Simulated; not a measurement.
RbMnF$_{3}$ (cubic perovskite, space group No. 221) under volume change, r²SCAN (plane waves, PAW), atoms relaxed at each volume in a fixed cubic cell.

| V (Å³/atom) | E − E(relaxed) (meV/atom) | P (GPa) | gap on the k-mesh (eV) |
|---|---|---|---|
| 13.726 | 32.7 | 8.44 | 3.73 |
| 14.179 | 13.7 | 5.13 | 3.72 |
| 14.631 | … | … | … |
| 15.084 | 0.0 | 0.00 | 3.72 |
| 15.537 | 2.9 | -1.97 | 3.73 |
| 15.989 | … | … | … |
| 16.442 | 23.2 | -5.06 | 3.75 |

### Question
Complete the blanks.

### Answer

- 14.631, E − E(relaxed) (meV/atom): 3.2
- 14.631, P (GPa): 2.35
- 14.631, gap on the k-mesh (eV): 3.72
- 15.989, E − E(relaxed) (meV/atom): 10.9
- 15.989, P (GPa): -3.65
- 15.989, gap on the k-mesh (eV): 3.74

### Question
What does a third-order Birch–Murnaghan fit give for V₀, B₀ and B′?

### Answer
V₀ = 15.09 Å³/atom, B₀ = 71.7 GPa, B′ = 4.7.

Space group Pm-3m (cubic perovskite). A phase with this formula and space group has been measured at room temperature (as given in R. M. Dubrovin, A. C. Garcia-Castro, N. V. Siverin et al., Physical review. B. (2021), arXiv:2110.13026). Symmetry was held in the r²SCAN relaxation, as lowered by the spin order; its stability against distortions is not shown here. The final state is antiferromagnetic, chosen from 4 collinear starts compared on coarse meshes (ties went to the first, and starts can fall back to one state), not a proven ground state. Other orbital occupations within this spin state were not tried. No Hubbard U is applied. Scalar-relativistic: spin–orbit coupling is off unless named, which matters more the heavier the elements.

Potentials: the later of the program's two PAW sets.
